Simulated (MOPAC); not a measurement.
MOPAC input (AM1):

```
AM1 1SCF CHARGE=1 GEO-OK AUX(PRECISION=9) THREADS=1
HF2O

F    -0.02225252 1    1.11779558 1   -0.29098290 1
O     0.18529947 1   -0.00260891 1    0.50398691 1
F    -0.07464433 1   -1.11750055 1   -0.28329124 1
H    -0.61032413 1    0.01821598 1    1.13657204 1
```

Output:

```
 *******************************************************************************
 **                                                                           **
 **                              MOPAC v23.2.5                                **
 **                                                                           **
 *******************************************************************************
 ** MOPAC's Digital Object Identifier: https://doi.org/10.5281/zenodo.6511958 **
 **                                                                           **
 ** Please cite the open-source release paper for use of this MOPAC version:  **
 ** J. E. Moussa and J. J. P. Stewart (2026)                                  **
 ** MOPAC: An open-source semiempirical molecular orbital program             **
 ** J. Open Source Softw., 11(119), 8025, https://doi.org/10.21105/joss.08025 **
 *******************************************************************************

                              AM1 CALCULATION RESULTS

 *******************************************************************************
 *  AM1        - The AM1 Hamiltonian to be used
 *  GEO-OK     - OVERRIDE INTERATOMIC DISTANCE AND OTHER SAFETY CHECKS
 *
 *
 *
 *                 CHARGE ON SYSTEM = +1
 *
 *
 *
 *  1SCF       - DO 1 SCF AND THEN STOP
 *  AUX        - OUTPUT AUXILIARY INFORMATION
 *******************************************************************************
AM1 1SCF CHARGE=1 GEO-OK AUX(PRECISION=9) THREADS=1
 HF2O

   ATOM   CHEMICAL          X               Y               Z
  NUMBER   SYMBOL      (ANGSTROMS)     (ANGSTROMS)     (ANGSTROMS)

     1       F         -0.02225252  *   1.11779558  *  -0.29098290  *
     2       O          0.18529947  *  -0.00260891  *   0.50398691  *
     3       F         -0.07464433  *  -1.11750055  *  -0.28329124  *
     4       H         -0.61032413  *   0.01821598  *   1.13657204  *

          CARTESIAN COORDINATES

    NO.       ATOM           X           Y           Z

     1         F         -0.0223      1.1178     -0.2910
     2         O          0.1853     -0.0026      0.5040
     3         F         -0.0746     -1.1175     -0.2833
     4         H         -0.6103      0.0182      1.1366

  H: (AM1): M.J.S. DEWAR ET AL, J. AM. CHEM. SOC. 107 3902-3909 (1985)
  O: (AM1): M.J.S. DEWAR ET AL, J. AM. CHEM. SOC. 107 3902-3909 (1985)
  F: (AM1): M.J.S. DEWAR AND E. G. ZOEBISCH, THEOCHEM, 180, 1 (1988).

           Empirical Formula: H O F2  =     4 atoms

      MOLECULAR POINT GROUP   :   Cs

      RHF CALCULATION, NO. OF DOUBLY OCCUPIED LEVELS = 10

 -------------------------------------------------------------------------------
 AM1 1SCF CHARGE=1 GEO-OK AUX(PRECISION=9) THREADS=1
 HF2O

     1SCF WAS SPECIFIED, SO BFGS WAS NOT USED
     SCF FIELD WAS ACHIEVED

                              AM1 CALCULATION
                                                       MOPAC v23.2.5 Linux

          FINAL HEAT OF FORMATION =        262.18425 KCAL/MOL =    1096.97889 KJ/MOL

          COSMO AREA              =         68.33 SQUARE ANGSTROMS
          COSMO VOLUME            =         48.77 CUBIC ANGSTROMS

          IONIZATION POTENTIAL    =         22.680880 EV
          HOMO LUMO ENERGIES (EV) =        -22.681 -9.536
          NO. OF FILLED LEVELS    =         10
          MOLECULAR WEIGHT        =         55.0041         POINT GROUP:  Cs

          MOLECULAR DIMENSIONS (Angstroms)

            Atom       Atom       Distance
            F     3    F     1     2.23592
            H     4    F     1     1.53068
            O     2    H     4     0.50796

          SCF CALCULATIONS        =          1

   ATOM   CHEMICAL          X               Y               Z
  NUMBER   SYMBOL      (ANGSTROMS)     (ANGSTROMS)     (ANGSTROMS)

     1       F         -0.02225252  *   1.11779558  *  -0.29098290  *
     2       O          0.18529947  *  -0.00260891  *   0.50398691  *
     3       F         -0.07464433  *  -1.11750055  *  -0.28329124  *
     4       H         -0.61032413  *   0.01821598  *   1.13657204  *

                             CARTESIAN COORDINATES

   1    F       -0.022252520     1.117795580    -0.290982900
   2    O        0.185299470    -0.002608910     0.503986910
   3    F       -0.074644330    -1.117500550    -0.283291240
   4    H       -0.610324130     0.018215980     1.136572040

           Empirical Formula: H O F2  =     4 atoms

      MOLECULAR POINT GROUP   :   Cs

                  EIGENVALUES
 -56.75460 -55.58721 -46.38777 -30.39810 -30.06209 -27.66514 -24.04361 -23.73686
 -23.52662 -22.68088  -9.53589  -7.12388  -5.42376

              NET ATOMIC CHARGES AND DIPOLE CONTRIBUTIONS

  ATOM NO.   TYPE          CHARGE      No. of ELECS.   s-Pop       p-Pop
    1          F           0.171370        6.8286     1.98723     4.84140
    2          O           0.259276        5.7407     1.87622     3.86450
    3          F           0.171370        6.8286     1.98723     4.84140
    4          H           0.397983        0.6020     0.60202
 DIPOLE           X         Y         Z       TOTAL
 POINT-CHG.    -1.060     0.033     2.476     2.694
 HYBRID        -0.533     0.013     0.008     0.534
 SUM           -1.594     0.046     2.484     2.951

          ATOMIC ORBITAL ELECTRON POPULATIONS

     Atom    s        px        py        pz
    1  F   1.98723   1.97798   1.20947   1.65395
    2  O   1.87622   1.49471   1.12290   1.24688
    3  F   1.98723   1.96600   1.21457   1.66084
    4  H   0.60202

 **********************
 *                    *
 * JOB ENDED NORMALLY *
 *                    *
 **********************

 == MOPAC DONE ==
```

The dipole moment of an ion depends on the origin.
